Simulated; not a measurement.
According to the unnamed program at the PBEsol level (PAW), KTaO3 in the cubic perovskite structure (Pm-3m) relaxes to a = 3.985 Å. K has 12 nearest neighbours from 2.82 Å (cuboctahedral); Ta has 6 nearest neighbours from 1.99 Å (octahedral). Its formation energy from the elements is -2.70 eV/atom, with no fitted shifts.

The Kohn–Sham gap is 2.14 eV (indirect). The valence maximum lies at R and the conduction minimum at Γ. The screened hybrid HSE06 puts the gap at 3.58 eV. Gap from PBEsol with spin–orbit coupling: 2.00 eV.

The bulk modulus is 203 GPa. The relaxed-ion elastic constants in GPa are C11 = 453, C12 = 77.7, C44 = 99.6. The elastic constants imply a Debye temperature near 606 K. Perturbation theory gives ε∞ = 5.46. Born charges are K +1.15, Ta +8.73, O -3.29 e.

Measured, for comparison: gap (eV) 3.64 [indirect; temperature not stated; as given in Burak Himmetoglu, Anderson Janotti, Journal of Physics Condensed Matter (2016), arXiv:1601.06205] against 2.14 (2.00 with spin–orbit coupling); HSE06 3.58; B₀ (GPa) 220 [temperature not stated; as given in S. Tinte, M. G. Stachiotti, C. O. Rodriguez et al., Physical review. B, Condensed matter (1998), arXiv:cond-mat/9809379] against 203; ε∞ 4.59 [room temperature; 300 K; as given in Yoshimasa Fujii, Tunetaro Sakudo, Journal of the Physical Society of Japan (1976), doi:10.1143/jpsj.41.888] against 5.46. The calculation is for a static lattice.

Symmetry was held in the PBEsol relaxation. The run is not spin-polarised. The references are the lowest solids computed at this level, not always the standard phases (solids in place of the gases). Scalar-relativistic: spin–orbit coupling is off unless named, which matters more the heavier the elements.

Potentials: the later of the program's two PAW sets.
